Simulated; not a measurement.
According to PBE+D3(BJ) in a plane-wave PAW code, Pt in the fcc (Cu type) structure (Fm-3m) relaxes to a = 3.928 Å. Pt has 12 nearest neighbours from 2.78 Å (cuboctahedral).

Electronic character: metallic (no gap).

Measured, for comparison: a (Å) 3.913 [static lattice; 0 K; as given in Daniel Mejia-Rodriguez, S. B. Trickey, Physical review. B. (2018), arXiv:1807.09216] against 3.928. The calculation is for a static lattice.

Symmetry was held in the PBE+D3(BJ) relaxation. The run is not spin-polarised. The pairwise dispersion correction was not fitted to metals. Spin–orbit coupling is left out wherever it is not named.

Potentials: the earlier of the program's two PAW sets.
